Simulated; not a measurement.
In PBE (plane waves, PAW), ZrS$_{3}$ in the monoclinic phase (P2_1/m; Zr on 2e, S on 2e, S on 2e, S on 2e) relaxes to a = 5.194 Å, b = 3.650 Å, c = 9.903 Å, β = 95.3°. Its formation energy from the elements is -1.24 eV/atom, with no fitted shifts.

It is gapped at this level: 1.14 eV (indirect).

Measured, for comparison: gap (eV) 1.91 [measured, cited; temperature not stated; phase assumed; as given in Joshua O Island, Aday J Molina-Mendoza, Mariam Barawi et al., 2D Materials (2017), arXiv:1702.01865] against 1.14 (no spin–orbit coupling). The calculation is for a static lattice.

The first step of the workflow began from a Materials Project structure, measured or hypothetical; the Crystallography Open Database copy checked does not list it. Its standing as an ambient phase is unchecked. The cell was relaxed with PBE under the symmetry of its start; whether a distortion lowers the energy is not shown. The run is not spin-polarised. A crystal of weakly bound layers computed without a dispersion correction: the cell and the soft elastic constants depend strongly on that. The references are the lowest solids computed at this level, not always the standard phases. Scalar-relativistic: spin–orbit coupling is off unless named, which matters more the heavier the elements.

Potentials: the earlier of the program's two PAW sets.
